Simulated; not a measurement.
# BNH (quartet): one geometry, many settings at scale of all distances = 2.421

Aim: run BNH (quartet) at one geometry under a spread of methods and options, and see what each costs and gives.

Program: an electronic-structure code, Gaussian basis. Level of theory: the settings change from run to run. These are calculated values, not measurements.

13 further runs of the same task are left out: 1 for a mislabelled method, 10 that didn't finish, 2 set aside as unsound or not needed.

### Step 1. The geometry

The geometry derives from a PBE0/def2-TZVP stationary point (not a proven minimum). All distances are scaled together.

3 atoms, charge 0, spin multiplicity 4.

Atoms are counted from 1 here; the program's logs count them from 0.

No contacts short enough for the rule that draws bonds.

### Step 2. MRCISD+Q(relaxed)(9,6)/6-31G

File in.yaml:

```yaml
crystal:
  periodic: [false, false, false]
  atoms:
    - {symbol: B, position_ang: [0.000000, 0.193079, 2.091200]}
    - {symbol: N, position_ang: [0.000000, -0.284751, -1.423371]}
    - {symbol: H, position_ang: [0.000000, 1.886068, -2.650193]}
basis:
  gaussian: {orbitals: 6-31G, point_charges: [{charge: -0.50, position_ang: [2.519, -0.315, -0.409]}]}
magnetization: {spin_polarized: false, initial_magnetization: 3}
correlation: {method: fic_mrcisd_q_relaxed, electrons: all, active_space: {window: {electrons: 9, orbitals: 6}}}
accuracy: high
```

The run is started by

```bash
$ dft run in.yaml --threads 1 --pin off --events-out ev --progress --plain --max-ram 2393MiB
```

Standard output:

```text
Functional definition: HF
  name "HF"
  cite "Fock, Z. Phys. 61, 126 (1930) doi:10.1007/BF01340294"
  parent pbe
  exchange = exact_x
  correlation = 0
456 factors; integrals over basis functions are off by at most 3.8e-9 eV
mean field evaluation 1: about -2153.3001 eV, gradient 1.2e1 eV
mean field evaluation 2: about -2153.3015 eV, gradient 1.2e1 eV
mean field evaluation 4: about -2141.0303 eV, gradient 3.2e1 eV
mean field evaluation 8: about -2155.5993 eV, gradient 2.6e0 eV
mean field evaluation 16: about -2155.7893 eV, gradient 1.2e-8 eV
mean field evaluation 32: about -2155.1637 eV, gradient 9.2e0 eV
mean field evaluation 64: about -2156.6540 eV, gradient 3.7e-1 eV
mean field evaluation 96: about -2156.9405 eV, gradient 3.7e-1 eV
mean field evaluation 128: about -2156.9202 eV, gradient 1.3e0 eV
mean field evaluation 160: about -2156.8980 eV, gradient 9.5e-1 eV
mean field evaluation 192: about -2156.9302 eV, gradient 6.4e-2 eV
mean field evaluation 224: about -2156.8828 eV, gradient 6.4e-1 eV
mean field evaluation 256: about -2156.8942 eV, gradient 1.3e-1 eV
mean field evaluation 288: about -2156.9391 eV, gradient 2.3e-1 eV
mean field evaluation 320: about -2156.9366 eV, gradient 4.0e-2 eV
mean field evaluation 352: about -2155.7445 eV, gradient 1.1e-4 eV
mean field -2156.94023974 eV, -79.2660917837 hartree, gradient 2.8e-8 eV, S^2 3.750000; 21 other end points of the search recorded, 0 dependent functions left out
[... 1 line left out ...]
state -2156.94067436 eV, -79.2661077560 hartree
contracted CI cycle   1: correlation 0.00000000 eV, 0.0000000000 hartree, residual 1.20e1 eV
contracted CI cycle   2: correlation -2.45034235 eV, -0.0900484206 hartree, residual 4.18e0 eV
contracted CI cycle   3: correlation -2.64563906 eV, -0.0972254422 hartree, residual 1.70e0 eV
contracted CI cycle   4: correlation -2.68339506 eV, -0.0986129496 hartree, residual 8.68e-1 eV
contracted CI cycle   5: correlation -2.69705644 eV, -0.0991149960 hartree, residual 9.84e-1 eV
contracted CI cycle   6: correlation -2.73251494 eV, -0.1004180718 hartree, residual 1.70e0 eV
contracted CI cycle   7: correlation -2.83512623 eV, -0.1041889673 hartree, residual 2.35e0 eV
contracted CI cycle   8: correlation -2.49926814 eV, -0.0918464102 hartree, residual 4.06e0 eV
contracted CI cycle   9: correlation -2.63515725 eV, -0.0968402427 hartree, residual 2.40e0 eV
contracted CI cycle  10: correlation -2.70070881 eV, -0.0992492183 hartree, residual 1.13e0 eV
contracted CI cycle  11: correlation -2.75017360 eV, -0.1010670157 hartree, residual 1.84e0 eV
contracted CI cycle  12: correlation -2.79491694 eV, -0.1027113029 hartree, residual 1.21e0 eV
contracted CI cycle  13: correlation -2.84645531 eV, -0.1046053033 hartree, residual 1.52e0 eV
contracted CI cycle  14: correlation -2.48362041 eV, -0.0912713668 hartree, residual 4.80e0 eV
contracted CI cycle  15: correlation -2.64471688 eV, -0.0971915529 hartree, residual 1.29e0 eV
contracted CI cycle  16: correlation -2.68959915 eV, -0.0988409455 hartree, residual 1.12e0 eV
contracted CI cycle  17: correlation -2.73997946 eV, -0.1006923879 hartree, residual 1.74e0 eV
contracted CI cycle  18: correlation -2.78961376 eV, -0.1025164149 hartree, residual 8.24e-1 eV
contracted CI cycle  19: correlation -2.82921436 eV, -0.1039717100 hartree, residual 1.42e0 eV
contracted CI cycle  20: correlation -2.91939590 eV, -0.1072858204 hartree, residual 2.05e0 eV
contracted CI cycle  21: correlation -2.64524606 eV, -0.0972109995 hartree, residual 2.29e0 eV
contracted CI cycle  22: correlation -2.69609938 eV, -0.0990798248 hartree, residual 6.53e-1 eV
contracted CI cycle  23: correlation -2.71047831 eV, -0.0996082407 hartree, residual 6.19e-1 eV
contracted CI cycle  24: correlation -2.72365526 eV, -0.1000924848 hartree, residual 6.80e-1 eV
contracted CI cycle  25: correlation -2.75065540 eV, -0.1010847214 hartree, residual 1.00e0 eV
contracted CI cycle  26: correlation -2.80249952 eV, -0.1029899577 hartree, residual 1.56e0 eV
[... 237 lines left out ...]
contracted CI cycle  29: correlation -5.60812015 eV, -0.2060946142 hartree, residual 9.19e-7 eV
contracted CI cycle  30: correlation -5.60812015 eV, -0.2060946142 hartree, residual 6.66e-7 eV
contracted CI cycle  31: correlation -5.60812015 eV, -0.2060946142 hartree, residual 6.40e-7 eV
contracted CI cycle  32: correlation -5.60812015 eV, -0.2060946142 hartree, residual 6.11e-7 eV
contracted CI cycle  33: correlation -5.60812015 eV, -0.2060946142 hartree, residual 3.26e-7 eV
contracted CI cycle  34: correlation -5.60812015 eV, -0.2060946142 hartree, residual 1.57e-7 eV
state -2155.78972414 eV, -79.2238111153 hartree; corrected -2165.59584811 eV, -79.5841795245 hartree
state -2155.78972414 eV, -79.2238111153 hartree; corrected -2165.59584811 eV, -79.5841795245 hartree
state -2155.74456042 eV, -79.2221513795 hartree
contracted CI cycle   1: correlation 0.00000000 eV, 0.0000000000 hartree, residual 1.28e1 eV
contracted CI cycle   2: correlation -4.51372244 eV, -0.1658762403 hartree, residual 4.95e0 eV
contracted CI cycle   3: correlation -5.43666895 eV, -0.1997938987 hartree, residual 3.32e0 eV
contracted CI cycle   4: correlation -5.72136663 eV, -0.2102563457 hartree, residual 1.41e0 eV
contracted CI cycle   5: correlation -5.76722113 eV, -0.2119414672 hartree, residual 5.74e-1 eV
contracted CI cycle   6: correlation -5.77667040 eV, -0.2122887216 hartree, residual 2.67e-1 eV
contracted CI cycle   7: correlation -5.77805859 eV, -0.2123397366 hartree, residual 1.03e-1 eV
contracted CI cycle   8: correlation -5.77847082 eV, -0.2123548859 hartree, residual 8.23e-2 eV
contracted CI cycle   9: correlation -5.77880389 eV, -0.2123671261 hartree, residual 8.20e-2 eV
contracted CI cycle  10: correlation -5.77900410 eV, -0.2123744836 hartree, residual 4.61e-2 eV
contracted CI cycle  11: correlation -5.77906330 eV, -0.2123766592 hartree, residual 2.70e-2 eV
contracted CI cycle  12: correlation -5.77907761 eV, -0.2123771850 hartree, residual 1.46e-2 eV
contracted CI cycle  13: correlation -5.77908417 eV, -0.2123774261 hartree, residual 9.81e-3 eV
contracted CI cycle  14: correlation -5.77908793 eV, -0.2123775643 hartree, residual 9.92e-3 eV
contracted CI cycle  15: correlation -5.77909222 eV, -0.2123777220 hartree, residual 9.61e-3 eV
contracted CI cycle  16: correlation -5.77909447 eV, -0.2123778044 hartree, residual 4.96e-3 eV
contracted CI cycle  17: correlation -5.77909492 eV, -0.2123778210 hartree, residual 2.25e-3 eV
contracted CI cycle  18: correlation -5.77909503 eV, -0.2123778250 hartree, residual 1.25e-3 eV
contracted CI cycle  19: correlation -5.77909506 eV, -0.2123778261 hartree, residual 5.10e-4 eV
contracted CI cycle  20: correlation -5.77909506 eV, -0.2123778263 hartree, residual 2.51e-4 eV
contracted CI cycle  21: correlation -5.77909506 eV, -0.2123778263 hartree, residual 1.19e-4 eV
contracted CI cycle  22: correlation -5.77909506 eV, -0.2123778263 hartree, residual 6.22e-5 eV
contracted CI cycle  23: correlation -5.77909506 eV, -0.2123778263 hartree, residual 3.82e-5 eV
contracted CI cycle  24: correlation -5.77909506 eV, -0.2123778263 hartree, residual 1.49e-5 eV
contracted CI cycle  25: correlation -5.77909506 eV, -0.2123778263 hartree, residual 1.02e-5 eV
contracted CI cycle  26: correlation -5.77909506 eV, -0.2123778263 hartree, residual 9.63e-6 eV
contracted CI cycle  27: correlation -5.77909506 eV, -0.2123778263 hartree, residual 6.55e-6 eV
contracted CI cycle  28: correlation -5.77909506 eV, -0.2123778263 hartree, residual 2.71e-6 eV
contracted CI cycle  29: correlation -5.77909506 eV, -0.2123778263 hartree, residual 1.15e-6 eV
contracted CI cycle  30: correlation -5.77909506 eV, -0.2123778263 hartree, residual 4.37e-7 eV
contracted CI cycle  31: correlation -5.77909506 eV, -0.2123778263 hartree, residual 3.37e-7 eV
contracted CI cycle  32: correlation -5.77909506 eV, -0.2123778263 hartree, residual 3.90e-7 eV
contracted CI cycle  33: correlation -5.77909506 eV, -0.2123778263 hartree, residual 4.04e-7 eV
contracted CI cycle  34: correlation -5.77909506 eV, -0.2123778263 hartree, residual 2.04e-7 eV
contracted CI cycle  35: correlation -5.77909506 eV, -0.2123778263 hartree, residual 9.32e-8 eV
contracted CI cycle  36: correlation -5.77909506 eV, -0.2123778263 hartree, residual 4.92e-8 eV
state -2155.74456042 eV, -79.2221513795 hartree; corrected -2166.44492541 eV, -79.6153825398 hartree
state -2155.74456042 eV, -79.2221513795 hartree; corrected -2166.44492541 eV, -79.6153825398 hartree
the orbitals are reached from a further start. From the first start the search ends at -2156.94067436 eV, -79.2661077560 hartree
WARN: the results are in doubt because another end's mean lies 1.196 eV lower, and its corrected mean 6.470 eV higher
Total energy: -2166.44492541 eV, -79.6153825398 hartree
In doubt: another end's mean lies 1.196 eV lower, and its corrected mean 6.470 eV higher
```

Run time: 7.5 s. Hardware: 1 thread of Arm Neoverse V1, shared host.

From the report: 20 determinants; active occupations 2.00, 2.00, 2.00, 1.00, 1.00, 1.00. The program marks this result as in doubt; its last lines say why.

### Step 3. NEVPT2(3,5)/def2-mTZVP

File in.yaml:

```yaml
crystal:
  periodic: [false, false, false]
  atoms:
    - {symbol: B, position_ang: [0.000000, 0.193079, 2.091200]}
    - {symbol: N, position_ang: [0.000000, -0.284751, -1.423371]}
    - {symbol: H, position_ang: [0.000000, 1.886068, -2.650193]}
basis:
  gaussian: {orbitals: def2-mTZVP}
magnetization: {spin_polarized: false, initial_magnetization: 3}
correlation: {method: sc_nevpt2, electrons: outside_noble_gas, active_space: {window: {electrons: 3, orbitals: 5}}}
output: {forces: true}
```

Launched as before.

Standard output (excerpt; [...] marks lines left out):

```text
Functional definition: HF
  name "HF"
  cite "Fock, Z. Phys. 61, 126 (1930) doi:10.1007/BF01340294"
  parent pbe
[...]
363 factors; integrals over basis functions are off by at most 4.1e-4 eV
[...]
mean field -2157.59581686 eV, -79.2901837988 hartree, gradient 3.1e-9 eV, S^2 3.750000; 22 other end points of the search recorded, 0 dependent functions left out
reference -2157.59581686 eV, -79.2901837988 hartree; 8, 5 occupied and 33, 36 virtual orbitals, 363 factors
state -2157.60280537 eV, -79.2904406217 hartree
state -2157.60280537 eV, -79.2904406217 hartree; corrected -2161.27468084 eV, -79.4253795564 hartree
state -2157.06382222 eV, -79.2706333563 hartree
state -2157.06382222 eV, -79.2706333563 hartree; corrected -2162.62870323 eV, -79.4751389612 hartree
state -2157.06382222 eV, -79.2706333563 hartree; corrected -2162.62870323 eV, -79.4751389612 hartree
state -2156.90038242 eV, -79.2646270542 hartree
state -2156.90038242 eV, -79.2646270542 hartree; corrected -2161.90546985 eV, -79.4485606249 hartree
state -2157.06382222 eV, -79.2706333563 hartree; corrected -2162.62870323 eV, -79.4751389612 hartree
the orbitals are reached from a further start. From the first start the search ends at -2157.60280537 eV, -79.2904406217 hartree
[...]
WARN: the results are in doubt because another end's mean lies 0.539 eV lower, and its corrected mean 1.354 eV higher
WARN: the results are in doubt because close orbitals or states may skew the forces
Total energy: -2162.62870323 eV, -79.4751389612 hartree
Atom 0 at     0.000000     0.193079     2.091200 Å, force    -0.000000    -0.104165    -0.721618 eV/Å
Atom 1 at     0.000000    -0.284751    -1.423371 Å, force     0.000000    -0.218024     0.913506 eV/Å
Atom 2 at     0.000000     1.886068    -2.650193 Å, force     0.000000     0.322189    -0.191887 eV/Å
Dipole moment:     0.000000     0.032636     0.321501 e Å
In doubt: another end's mean lies 0.539 eV lower, and its corrected mean 1.354 eV higher
In doubt: close orbitals or states may skew the forces
```

Run time: 6.5 s. Hardware: 1 thread of Arm Neoverse V1, shared host.

From the report: 6 determinants; active occupations 1.00, 1.00, 1.00, 0.00, 0.00. The program marks this result as in doubt; its last lines say why.

### Step 4. HF/cc-pVDZ

File in.yaml:

```yaml
crystal:
  periodic: [false, false, false]
  atoms:
    - {symbol: B, position_ang: [0.000000, 0.193079, 2.091200]}
    - {symbol: N, position_ang: [0.000000, -0.284751, -1.423371]}
    - {symbol: H, position_ang: [0.000000, 1.886068, -2.650193]}
basis:
  gaussian: {orbitals: cc-pVDZ}
magnetization: {spin_polarized: false, initial_magnetization: 3}
hamiltonian: {xc: hf}
accuracy: high
output: {forces: true, orbitals: {seedname: orbitals}}
```

Launched as before.

Standard output (excerpt; [...] marks lines left out):

```text
Functional definition: HF
  name "HF"
  cite "Fock, Z. Phys. 61, 126 (1930) doi:10.1007/BF01340294"
  parent pbe
[...]
595 factors; integrals over basis functions are off by at most 3.1e-9 eV
[...]
mean field -2157.21522110 eV, -79.2761971623 hartree, gradient 8.0e-9 eV, S^2 3.750000; 8 other end points of the search recorded, 0 dependent functions left out
[...]
reference -2157.21522110 eV, -79.2761971623 hartree; 8, 5 occupied and 25, 28 virtual orbitals, 595 factors
Total energy: -2157.21522110 eV, -79.2761971623 hartree
Atom 0 at     0.000000     0.193079     2.091200 Å, force    -0.000000    -0.001704    -0.044781 eV/Å
Atom 1 at     0.000000    -0.284751    -1.423371 Å, force    -0.000000     0.014007     0.030731 eV/Å
Atom 2 at     0.000000     1.886068    -2.650193 Å, force     0.000000    -0.012303     0.014050 eV/Å
Dipole moment:     0.000000     0.021681    -0.069073 e Å
```

Wall time 1.3 s (1 thread of Arm Neoverse V1, shared host).

### Step 5. CCSD on UHF/6-31G*

File in.yaml:

```yaml
crystal:
  periodic: [false, false, false]
  atoms:
    - {symbol: B, position_ang: [0.000000, 0.193079, 2.091200]}
    - {symbol: N, position_ang: [0.000000, -0.284751, -1.423371]}
    - {symbol: H, position_ang: [0.000000, 1.886068, -2.650193]}
basis:
  gaussian: {orbitals: "6-31G*"}
magnetization: {spin_polarized: true, initial_magnetization: 3}
correlation: {method: ccsd, electrons: outside_noble_gas}
```

Launched as before.

Standard output (excerpt; [...] marks lines left out):

```text
Functional definition: HF
  name "HF"
  cite "Fock, Z. Phys. 61, 126 (1930) doi:10.1007/BF01340294"
  parent pbe
[...]
312 factors; integrals over basis functions are off by at most 2.7e-4 eV
[...]
mean field -2160.74031441 eV, -79.4057419522 hartree, gradient 2.6e-6 eV, S^2 4.731544; 37 other end points of the search recorded, 0 dependent functions left out
determinant -2160.74031441 eV, -79.4057419522 hartree, with singles and doubles -2164.70642558 eV, -79.5514938494 hartree
determinant -2160.74030119 eV, -79.4057414665 hartree, with singles and doubles -2164.70640020 eV, -79.5514929165 hartree
determinant -2160.70351026 eV, -79.4043894246 hartree, with singles and doubles -2164.66978326 eV, -79.5501472690 hartree
determinant -2160.62609482 eV, -79.4015444596 hartree, with singles and doubles -2164.58042470 eV, -79.5468634025 hartree
[...]
determinant -2160.70351026 eV, -79.4043894246 hartree, with singles and doubles -2164.67478008 eV, -79.5503308985 hartree
determinant -2160.62609482 eV, -79.4015444596 hartree, with singles and doubles -2164.58053155 eV, -79.5468673291 hartree
determinant -2160.61883381 eV, -79.4012776225 hartree, with singles and doubles -2164.56419141 eV, -79.5462668402 hartree
determinant -2160.61881550 eV, -79.4012769497 hartree, with singles and doubles -2164.56415473 eV, -79.5462654921 hartree
determinant -2160.61878319 eV, -79.4012757621 hartree, with singles and doubles -2164.56412500 eV, -79.5462643993 hartree
2 core orbitals not correlated: weight in the atoms' cores, before any rotation towards them, 1.000 or more for the frozen orbitals, at most 0.000 for the correlated occupied ones
reference -2160.74031441 eV, -79.4057419522 hartree; 6, 3 occupied and 24, 27 virtual orbitals, 312 factors
second order -2.97180578 eV of doubles, -0.00000000 eV of singles
cycle   1  -3.97099078 eV  change    2.6e-7 eV  update   4.3e-6
Total energy: -2164.71130519 eV, -79.5516731719 hartree
```

Wall time 7.5 s (1 thread of Arm Neoverse V1, shared host).

From the report: ⟨S²⟩ of the determinant 4.732 (pure quartet: 3.75); correlation -3.9710 eV; T1 0.010; largest double amplitude 0.14. The determinant is far from a pure spin state, so its energy mixes those of several spin states (harmless only where they are near-degenerate, as at dissociation).

### Step 6. BCCD on UHF/cc-pVDZ

Changes to in.yaml since step 5:

```diff
@@ -7,4 +7,5 @@
 basis:
-  gaussian: {orbitals: "6-31G*"}
+  gaussian: {orbitals: cc-pVDZ}
 magnetization: {spin_polarized: true, initial_magnetization: 3}
-correlation: {method: ccsd, electrons: outside_noble_gas}
+correlation: {method: bccd, electrons: all}
+scf: {lower_state_search: off}
```

Same command.

Standard output (excerpt; [...] marks lines left out):

```text
Functional definition: HF
  name "HF"
  cite "Fock, Z. Phys. 61, 126 (1930) doi:10.1007/BF01340294"
  parent pbe
[...]
314 factors; integrals over basis functions are off by at most 6.4e-4 eV
[...]
mean field -2161.01793278 eV, -79.4159442390 hartree, gradient 3.5e-6 eV, S^2 4.761838; 0 other end points of the search recorded, 0 dependent functions left out
reference -2161.01793278 eV, -79.4159442390 hartree; 8, 5 occupied and 25, 28 virtual orbitals, 314 factors
second order -3.01058963 eV of doubles, -0.00000000 eV of singles
cycle   1  -3.70118341 eV  change   -6.9e-1 eV  update   6.8e-2
[...]
cycle  54  -4.03883254 eV  change    4.6e-6 eV  update   2.0e-6
Total energy: -2165.05676532 eV, -79.5643685972 hartree
Checks for a lower state left out: stability, starts, cluster_reference, orbital_swaps, neighbouring_geometries, increment
```

It took 1.5 s on 1 thread of Arm Neoverse V1, shared host.

From the report: ⟨S²⟩ of the determinant 4.762 (pure quartet: 3.75); correlation -4.0388 eV; largest double amplitude 0.13. The determinant is far from a pure spin state, so its energy mixes those of several spin states (harmless only where they are near-degenerate, as at dissociation).

### Step 7. NEVPT2(3,4)/cc-pVDZ

Changes to in.yaml since step 6:

```diff
@@ -8,4 +8,3 @@
   gaussian: {orbitals: cc-pVDZ}
-magnetization: {spin_polarized: true, initial_magnetization: 3}
-correlation: {method: bccd, electrons: all}
-scf: {lower_state_search: off}
+magnetization: {spin_polarized: false, initial_magnetization: 3}
+correlation: {method: sc_nevpt2, electrons: valence, active_space: {window: {electrons: 3, orbitals: 4}}}
```

Same command.

Standard output (excerpt; [...] marks lines left out):

```text
Functional definition: HF
  name "HF"
  cite "Fock, Z. Phys. 61, 126 (1930) doi:10.1007/BF01340294"
  parent pbe
[...]
314 factors; integrals over basis functions are off by at most 6.4e-4 eV
[...]
mean field -2157.21514216 eV, -79.2761942614 hartree, gradient 7.1e-7 eV, S^2 3.750000; 25 other end points of the search recorded, 0 dependent functions left out
reference -2157.21514216 eV, -79.2761942614 hartree; 8, 5 occupied and 25, 28 virtual orbitals, 314 factors
state -2157.21514216 eV, -79.2761942614 hartree
state -2157.21514216 eV, -79.2761942614 hartree; corrected -2160.66432077 eV, -79.4029492374 hartree
state -2156.24934310 eV, -79.2407018008 hartree
state -2156.24934310 eV, -79.2407018008 hartree; corrected -2161.14092000 eV, -79.4204639360 hartree
state -2156.24934310 eV, -79.2407018008 hartree; corrected -2161.14092000 eV, -79.4204639360 hartree
state -2156.38866246 eV, -79.2458216928 hartree
state -2156.38866246 eV, -79.2458216928 hartree; corrected -2162.00214281 eV, -79.4521132905 hartree
state -2156.38866246 eV, -79.2458216928 hartree; corrected -2162.00214281 eV, -79.4521132905 hartree
the orbitals are reached from a further start. From the first start the search ends at -2157.21514216 eV, -79.2761942614 hartree
WARN: 1 active orbitals are nearly empty or full. The corrections depend on them more than the energy does, and are more stable in an active space without them
WARN: the results are in doubt because another end's mean lies 0.826 eV lower, and its corrected mean 1.338 eV higher
Total energy: -2162.00214281 eV, -79.4521132905 hartree
In doubt: another end's mean lies 0.826 eV lower, and its corrected mean 1.338 eV higher
```

Run time: 3.1 s. Hardware: 1 thread of Arm Neoverse V1, shared host.

From the report: 3 determinants; active occupations 1.00, 1.00, 1.00, 0.00. Mind the lines of doubt at the end of the log.

(Continued in part 2 of 2.)
